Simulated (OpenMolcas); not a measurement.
# UB97-D (no dispersion term)/ANO-L-VDZP (RICD fitting, population LoProp) run of C3H3 (propargyl radical)

What is the vertical ionisation energy of C3H3 (propargyl radical) at UB97-D (no dispersion term)/ANO-L-VDZP (RICD fitting, population LoProp)? 

The results are computed with OpenMolcas 26.06.

**What is known from experiment.**

Propargyl radical, C₃H₃: measured properties of the free and matrix-isolated molecule

Propargyl, H₂C–C≡CH, is a planar, resonance-stabilized radical whose unpaired electron is shared between the CH₂ carbon and the terminal acetylenic carbon. Its nearly linear carbon chain makes it a near-prolate top with one large and two small, nearly equal rotational constants.

For the gas-phase ground vibrational state, a combined fit to laboratory and interstellar rotational lines gives B = 9523.6746 ± 0.0041 MHz and C = 9206.8776 ± 0.0041 MHz (3σ) [1]. Earlier high-resolution infrared work gave A = 9.60847 ± 0.00018 cm⁻¹ and (B+C)/2 = 0.312386 ± 0.000012 cm⁻¹ (1σ), as quoted in [2]; the latter agrees with the rotational fit within its uncertainty.

The rotational fit also shows hyperfine coupling at both ends of the chain. The Fermi contact constants are −54.20 ± 0.12 MHz for the two equivalent methylenic hydrogens and −36.322 ± 0.025 MHz for the acetylenic one [1]. The dipolar components are T_aa = 17.400 ± 0.026 and T_bb = −17.220 ± 0.038 MHz for the acetylenic hydrogen, and T_aa = −14.122 ± 0.020 MHz for the methylenic ones (all 3σ) [1].

The dipole moment is small: Stark spectra in superfluid helium droplets, fitted with a rotational temperature of 0.37 K, give −0.150 ± 0.005 D, the magnitude being measured and the sign taken from ab initio calculation [2]. The equal magnitude adopted from earlier work in [1] appears to be the same determination.

The acetylenic C–H stretch has its band origin at 3322.292 ± 0.010 cm⁻¹ in the gas phase, quoted from earlier work, and at 3322.15 ± 0.01 cm⁻¹ in helium droplets [2]. In an argon matrix at 4 K, a band at 3309 cm⁻¹ is assigned to propargyl formed by pyrolysis of 2-cyclopentenone [4]; its lower position is probably a matrix shift. Earlier rare-gas matrix work also identified bands at 484 and 686 cm⁻¹ [2]. A harmonic calculation should place the C–H stretch roughly 130 cm⁻¹ above the observed fundamental.

The adiabatic ionization energy is 8.70 eV, from a strong band in the mass-selected threshold photoelectron spectrum of pyrolysis products, assigned with the help of a Franck–Condon simulation [3].

Sources

[1] "Detection of the propargyl radical at lambda 3 mm" (2021, arXiv:2112.05370)
[2] "Free Radicals in Superfluid Liquid Helium Nanodroplets: A Pyrolysis Source for the Production of Propargyl Radical" (2006, arXiv:physics/0608086)
[3] "Decomposition of Picolyl Radicals at High Temperature: A Mass Selective Threshold Photoelectron Spectroscopy Study" (2019, doi:10.1002/chem.201903937)
[4] "Thermal Decomposition of 2-Cyclopentenone" (2024, doi:10.1021/acs.jpca.4c05532)

The runs below aren't set against these values.

## Step 1: The structure to begin with

The species is C3H3 (6 atoms), typed as a doublet with charge 0. As SMILES, `[CH]=C=C`. The shape is that of a GFN2-xTB optimisation.

Bond lengths: C1–C2 1.219 Å, C2–C3 1.352 Å, C1–H4 1.049 Å, C3–H5 1.075 Å, C3–H6 1.075 Å. Angles: C1–C2–C3 180.0°, C2–C1–H4 179.8°, C2–C3–H5 120.7°, C2–C3–H6 120.7°, H5–C3–H6 118.7°.

## Step 2: The charge distribution at UB97-D (no dispersion term)/ANO-L-VDZP (RICD fitting, population LoProp)

Contents of job.input:

```
&GATEWAY
Coord
6
bohr
C     -2.44277337    -0.69797034    -1.24321302
C     -0.45345868    -0.12884153    -0.23011195
C      1.75272098     0.50395216     0.89212081
H     -4.15180388    -1.19402345    -2.11469802
H      3.49858226     0.43818969    -0.14397823
H      1.79673270     1.07867457     2.83988042
Basis=ANO-L-VDZP
Group=NoSym
RICD
&SEWARD
&SCF
UHF
Spin=2
KSDFT=GGA_XC_B97_D
PrOrbitals=0
&LOPROP
NoField
```

Command:

```bash
export MOLCAS_MEM=1860
pymolcas job.input > job.log
```

The log of the run:

```text
--- Start Module: gateway ---

                                              &GATEWAY

                       available to each process: 1.9 GB of memory, 1 thread

++    Symmetry information:
      ---------------------

                    Character Table for C1

                             E
                    a        1  x, y, xy, Rz, z, xz, Ry, yz, Rx, I
--

++    Basis set information:
      ----------------------

      Basis set label: C.ANO-L...3S2P1D.

      Electronic valence basis set:
      ------------------
      Associated Effective Charge   6.000000 au
      Associated Actual Charge      6.000000 au
      Nuclear Model: Point charge

      Shell  nPrim  nBasis  Cartesian Spherical Contaminant
         s      14       3        X
         p       9       2        X
         d       4       1                 X

      Basis set label: H.ANO-L...2S1P.

      Electronic valence basis set:
      ------------------
      Associated Effective Charge   1.000000 au
      Associated Actual Charge      1.000000 au
      Nuclear Model: Point charge

      Shell  nPrim  nBasis  Cartesian Spherical Contaminant
         s       8       2        X
         p       4       1        X
--

++    Molecular structure info:
      -------------------------

[... 95 lines left out ...]
 ###    WARNING:  Find_Functional: Dispersion corrections are                ###
[... 86 lines left out ...]
++ Convergence information
[... 18 lines left out ...]
       Convergence after  18 Iterations
[... 4 lines left out ...]
 *                                                       Final Results                                                       *
[... 126 lines left out ...]
      Dipole Moment (debye):
[... 53 lines left out ...]
Dipole magnitude:  0.16539634
[... 18 lines left out ...]
Dipole magnitude:  0.00599461
[... 22 lines left out ...]
Dipole magnitude:  0.04230445
[... 18 lines left out ...]
Dipole magnitude:  0.18086275
[... 22 lines left out ...]
Dipole magnitude:  0.16173045
[... 18 lines left out ...]
Dipole magnitude:  0.17839326
[... 22 lines left out ...]
Dipole magnitude:  0.09098242
[... 18 lines left out ...]
Dipole magnitude:  0.32271008
[... 22 lines left out ...]
Dipole magnitude:  0.08545575
[... 18 lines left out ...]
Dipole magnitude:  0.32277416
[... 22 lines left out ...]
Dipole magnitude:  0.08548536
[... 31 lines left out ...]
 **********************************************************************************
 *       Errors introduced by zeroing multipole moments greater than l =  1       *
 **********************************************************************************

l=2

  m     Original       New            Error            Percent

 -2      1.01090185     -0.22352113      1.23442298    122.11
 -1      0.78065060     -0.22350706      1.00415766    128.63
  0     -0.18761355     -0.03063885     -0.15697471     83.67
  1      1.45248289     -0.26048266      1.71296555    117.93
  2      1.93384139     -0.49575905      2.42960043    125.64

Root mean square =       1.50956835

 **********************************************************************************
 *       Errors introduced by zeroing multipole moments greater than l =  0       *
 **********************************************************************************

l=1

  m     Original       New            Error            Percent

 -1      0.00907760      0.00895499      0.00012261      1.35
  0      0.01914100      0.01884275      0.00029825      1.56
  1      0.03826058      0.03743072      0.00082987      2.17

Root mean square =       0.00051403

l=2

  m     Original       New            Error            Percent

 -2      1.01090185      0.84961539      0.16128646     15.95
 -1      0.78065060      0.62473114      0.15591946     19.97
  0     -0.18761355     -0.20331875      0.01570520      8.37
  1      1.45248289      1.26134232      0.19114057     13.16
  2      1.93384139      1.58842338      0.34541800     17.86

Root mean square =       0.20318424
--- Stop Module: loprop /rc=_RC_ALL_IS_WELL_ ---

.##################.
.# Happy landing! #.
.##################.

    Timing: Wall=8.27 User=7.39 System=0.79
```

Run time: 8.7 s. Hardware: 1 thread of Arm Neoverse V2, shared host.

Atomic charges (e):

| atom | Mulliken | program's own |
| --- | --- | --- |
| C1 | -0.039 | -0.198 |
| C2 | +0.041 | -0.001 |
| C3 | -0.045 | -0.294 |
| H4 | +0.027 | +0.182 |
| H5 | +0.008 | +0.156 |
| H6 | +0.008 | +0.156 |

## Step 3: The singlet cation

Contents of job.input:

```
* C3H3 Kohn-Sham DFT

&GATEWAY
 COORD
 6
 bohr
 C     -2.44277337    -0.69797034    -1.24321302
 C     -0.45345868    -0.12884153    -0.23011195
 C      1.75272098     0.50395216     0.89212081
 H     -4.15180388    -1.19402345    -2.11469802
 H      3.49858226     0.43818969    -0.14397823
 H      1.79673270     1.07867457     2.83988042
 BASIS = ANO-L-VDZP
 GROUP = NoSym
 RICD

&SEWARD

&SCF
 CHARGE = 1
 KSDFT = GGA_XC_B97_D
 PRORBITALS = 0

&LOPROP
 NOFIELD
```

Command:

```bash
export MOLCAS_MEM=1860
pymolcas job.input > job.log
```

The log of the run:

```text
--- Start Module: gateway ---

                                              &GATEWAY

                       available to each process: 1.9 GB of memory, 1 thread

++    Symmetry information:
      ---------------------

                    Character Table for C1

                             E
                    a        1  x, y, xy, Rz, z, xz, Ry, yz, Rx, I
--

++    Basis set information:
      ----------------------

      Basis set label: C.ANO-L...3S2P1D.

      Electronic valence basis set:
      ------------------
      Associated Effective Charge   6.000000 au
      Associated Actual Charge      6.000000 au
      Nuclear Model: Point charge

      Shell  nPrim  nBasis  Cartesian Spherical Contaminant
         s      14       3        X
         p       9       2        X
         d       4       1                 X

      Basis set label: H.ANO-L...2S1P.

      Electronic valence basis set:
      ------------------
      Associated Effective Charge   1.000000 au
      Associated Actual Charge      1.000000 au
      Nuclear Model: Point charge

      Shell  nPrim  nBasis  Cartesian Spherical Contaminant
         s       8       2        X
         p       4       1        X
--

++    Molecular structure info:
      -------------------------

[... 115 lines left out ...]
      Nuclear repulsion energy =   53.83055257
[... 67 lines left out ...]
                                   [...]      iterations: Energy and convergence statistics
[... 26 lines left out ...]
 *                                             SCF/KS-DFT Program, Final results                                             *
[... 61 lines left out ...]
      Dipole Moment (debye):
[... 55 lines left out ...]
Dipole magnitude:  0.10079904
[... 18 lines left out ...]
Dipole magnitude:  0.00741087
[... 22 lines left out ...]
Dipole magnitude:  0.04129092
[... 18 lines left out ...]
Dipole magnitude:  0.15232821
[... 22 lines left out ...]
Dipole magnitude:  0.10444314
[... 18 lines left out ...]
Dipole magnitude:  0.15731984
[... 22 lines left out ...]
Dipole magnitude:  0.06605284
[... 18 lines left out ...]
Dipole magnitude:  0.28748356
[... 22 lines left out ...]
Dipole magnitude:  0.06079361
[... 18 lines left out ...]
Dipole magnitude:  0.28753339
[... 22 lines left out ...]
Dipole magnitude:  0.06081281
[... 31 lines left out ...]
 **********************************************************************************
 *       Errors introduced by zeroing multipole moments greater than l =  1       *
 **********************************************************************************

l=2

  m     Original       New            Error            Percent

 -2      2.47568422      1.57633987      0.89934435     36.33
 -1      1.35270915      0.83164805      0.52106110     38.52
  0     -1.27101113     -0.85217874     -0.41883238     32.95
  1      4.27760871      2.76097704      1.51663168     35.46
  2      4.07093533      2.55599306      1.51494227     37.21

Root mean square =       1.08175480

 **********************************************************************************
 *       Errors introduced by zeroing multipole moments greater than l =  0       *
 **********************************************************************************

l=1

  m     Original       New            Error            Percent

 -1      0.04434532      0.04526579     -0.00092047      2.08
  0      0.07932711      0.08329391     -0.00396680      5.00
  1      0.15702521      0.16436220     -0.00733700      4.67

Root mean square =       0.00484473

l=2

  m     Original       New            Error            Percent

 -2      2.47568422      2.38031774      0.09536648      3.85
 -1      1.35270915      1.49557694     -0.14286779     10.56
  0     -1.27101113     -0.94001035     -0.33100078     26.04
  1      4.27760871      3.86292609      0.41468262      9.69
  2      4.07093533      4.14998358     -0.07904826      1.94

Root mean square =       0.25190386
--- Stop Module: loprop /rc=_RC_ALL_IS_WELL_ ---

.##################.
.# Happy landing! #.
.##################.

    Timing: Wall=5.71 User=4.86 System=0.77
```

Run time: 6 s. Hardware: 1 thread of Arm Neoverse V2, shared host.

Atomic charges (e):

```
atom  Mulliken  program's own
  C1    +0.345         +0.161
  C2    +0.146         +0.057
  C3    +0.319         +0.073
  H4    +0.060         +0.249
  H5    +0.066         +0.230
  H6    +0.066         +0.230
```

## Step 4: Results

At UB97-D (no dispersion term)/ANO-L-VDZP (RICD fitting, population LoProp):

| quantity | value |
| --- | --- |
| doublet C3H3: total energy | -115.93829 Eh |
| doublet C3H3: dipole moment | 0.11 D |
| doublet C3H3: HOMO energy (highest over α and β) | -5.07 eV |
| doublet C3H3: LUMO energy (lowest over α and β) | -3.49 eV |
| doublet C3H3: ⟨S²⟩ | 0.766 |
| singlet cation: total energy | -115.62107 Eh |
| singlet cation: HOMO energy | -14.34 eV |
| singlet cation: LUMO energy | -12.17 eV |
| singlet cation: HOMO–LUMO gap | 2.17 eV |
| vertical ionisation energy (to the singlet cation) | 8.632 eV |

What this shows: Removing an electron at fixed nuclei costs 8.63 eV (199 kcal/mol). The negative HOMO energy of the first species, 5.07 eV, lies 3.56 eV below that difference.
